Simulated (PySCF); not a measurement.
C₂H₆O, charge -1, doublet, at the geometry of the source list (a state made from the parent by changing its charge; the spin is typed, not shown lowest) (in this run its highest filled SCF level lies above zero, so its values depend strongly on the basis, on diffuse functions most of all); BLYP-D3BJM/6-31G* (PySCF).

Here is a job for PySCF.
```python
from pyscf import gto, scf, dft

mol = gto.Mole()
mol.atom = '''
    C    -0.869300    0.226800    0.204600
    C     0.390900   -0.354800   -0.427200
    O     1.555500    0.358500   -0.078500
    H    -1.741900   -0.324600   -0.133500
    H    -0.980100    1.270700   -0.076700
    H    -0.816500    0.162100    1.290600
    H     0.493600   -1.413800   -0.145600
    H     0.333900   -0.291700   -1.516100
    H     1.633800    0.366700    0.882300
'''
mol.basis = '6-31g*'
mol.charge = -1
mol.spin = 1
mol.verbose = 4
mol.build()

mf = dft.UKS(mol)
mf.xc = 'blyp'
mf.disp = 'd3bjm'
mf.kernel()
mf.analyze()
```

It wrote (shortened):

```
PySCF version 2.14.0

[INPUT] verbose = 4
[INPUT] num. atoms = 9
[INPUT] num. electrons = 27
[INPUT] charge = -1
[INPUT] spin (= nelec alpha-beta = 2S) = 1
[INPUT] symmetry False subgroup None
[INPUT] Mole.unit = angstrom
[INPUT] Symbol           X                Y                Z      unit          X                Y                Z       unit  Magmom
[...]
nuclear repulsion = 81.9370502168237
number of shells = 30
number of NR pGTOs = 105
number of NR cGTOs = 54
basis = 6-31g*
ecp = {}

******** <class 'pyscf.dft.uks.UKS'> ********
method = UKS
initial guess = minao
damping factor = 0
level_shift factor = 0
DIIS = <class 'pyscf.scf.diis.CDIIS'>
diis_start_cycle = 1
diis_space = 8
diis_damp = 0
SCF conv_tol = 1e-09
SCF conv_tol_grad = None
SCF max_cycles = 50
direct_scf = True
direct_scf_tol = 1e-13
number electrons alpha = 14  beta = 13
XC library pyscf.dft.libxc version 7.1.2
    S. Lehtola, C. Steigemann, M. J. T. Oliveira, and M. A. L. Marques,  SoftwareX 7, 1–5 (2018)
XC functionals = blyp
    A. D. Becke,  Phys. Rev. A 38, 3098 (1988)
    C. Lee, W. Yang, and R. G. Parr,  Phys. Rev. B 37, 785 (1988)
    B. Miehlich, A. Savin, H. Stoll, and H. Preuss,  Chem. Phys. Lett. 157, 200 (1989)
radial grids:
    Treutler-Ahlrichs [JCP 102, 346 (1995); DOI:10.1063/1.469408] (M4) radial grids

becke partition: Becke, JCP 88, 2547 (1988); DOI:10.1063/1.454033
pruning grids: <function nwchem_prune>
grids dens level: 3
symmetrized grids: False
atomic radii adjust function: <function treutler_atomic_radii_adjust>
small_rho_cutoff = 0
Set gradient conv threshold to 3.16228e-05
tot grids = 101168
Calc dispersion correction with DFTD3.
Parameters: xc=blyp, version=d3bjm, atm=False
init E= -155.009110415369

cycle= 1 E= -154.604277323886  delta_E= 0.405  |g|= 0.665  |ddm|= 3.94
cycle= 2 E= -153.697583894488  delta_E= 0.907  |g|= 1.52  |ddm|= 10.6
cycle= 3 E= -154.753888965564  delta_E= -1.06  |g|= 0.286  |ddm|= 10.7
cycle= 4 E= -154.779703487994  delta_E= -0.0258  |g|= 0.211  |ddm|= 6.07
cycle= 5 E= -154.809964859744  delta_E= -0.0303  |g|= 0.0263  |ddm|=    3
cycle= 6 E= -154.810133049828  delta_E= -0.000168  |g|= 0.015  |ddm|= 0.495
cycle= 7 E= -154.810322355705  delta_E= -0.000189  |g|= 0.00694  |ddm|= 0.494
cycle= 8 E= -154.810370066215  delta_E= -4.77e-05  |g|= 0.00135  |ddm|= 0.121
cycle= 9 E= -154.810371499256  delta_E= -1.43e-06  |g|= 0.000526  |ddm|= 0.0254
cycle= 10 E= -154.810371604115  delta_E= -1.05e-07  |g|= 0.000225  |ddm|= 0.00778
[...]
converged SCF energy = -154.810371651147  <S^2> = 0.75067445  2S+1 = 2.0006743
Total Energy =                        -154.810371651146596
[...]
spin_pop of  1 C 2pz       0.01524
spin_pop of  1 C 3px       0.00021
spin_pop of  1 C 3py       0.00275
spin_pop of  1 C 3pz       0.00178
spin_pop of  1 C 3dxy     -0.00006
spin_pop of  1 C 3dyz      0.00009
spin_pop of  1 C 3dz^2     0.00000
spin_pop of  1 C 3dxz      0.00000
spin_pop of  1 C 3dx2-y2    0.00015
spin_pop of  2 O 1s       -0.00000
spin_pop of  2 O 2s        0.04485
spin_pop of  2 O 3s        0.00720
spin_pop of  2 O 2px       0.00371
spin_pop of  2 O 2py       0.00050
spin_pop of  2 O 2pz       0.06301
spin_pop of  2 O 3px       0.00005
spin_pop of  2 O 3py      -0.00010
spin_pop of  2 O 3pz       0.00674
spin_pop of  2 O 3dxy      0.00006
spin_pop of  2 O 3dyz      0.00006
spin_pop of  2 O 3dz^2     0.00203
spin_pop of  2 O 3dxz      0.00002
spin_pop of  2 O 3dx2-y2    0.00001
spin_pop of  3 H 1s        0.07046
spin_pop of  3 H 2s        0.03166
spin_pop of  4 H 1s        0.01542
spin_pop of  4 H 2s        0.01923
spin_pop of  5 H 1s        0.04202
spin_pop of  5 H 2s        0.04359
spin_pop of  6 H 1s        0.04516
spin_pop of  6 H 2s        0.03632
spin_pop of  7 H 1s        0.01049
spin_pop of  7 H 2s        0.01864
spin_pop of  8 H 1s        0.22751
spin_pop of  8 H 2s        0.09301
 ** Mulliken Spin Density (per atom)  **
spin density of  0 C =      0.12054
spin density of  1 C =      0.09783
spin density of  2 O =      0.12814
spin density of  3 H =      0.10211
spin density of  4 H =      0.03465
spin density of  5 H =      0.08561
spin density of  6 H =      0.08148
spin density of  7 H =      0.02913
spin density of  8 H =      0.32052
 ** Mulliken pop alpha/beta on meta-lowdin orthogonal AOs **
 ** Mulliken pop       alpha | beta **
In total            14.00000 | 13.00000
 ** Mulliken atomic charges   ( Nelec_alpha | Nelec_beta ) **
charge of  0C =     -0.36473  (     3.24263      3.12209 )
charge of  1C =     -0.00228  (     3.05006      2.95223 )
charge of  2O =     -0.61042  (     4.36928      4.24114 )
charge of  3H =     -0.03158  (     0.56684      0.46473 )
charge of  4H =      0.02843  (     0.50311      0.46846 )
charge of  5H =     -0.00474  (     0.54517      0.45956 )
charge of  6H =     -0.03723  (     0.55935      0.47788 )
charge of  7H =      0.02103  (     0.50405      0.47492 )
charge of  8H =      0.00152  (     0.65950      0.33898 )

WARN: System has nonzero charge -1; the dipole moment is origin-dependent.
Location of origin: [0. 0. 0.]

Dipole moment(X, Y, Z, Debye): -2.31735, -0.44149, -0.82990
```
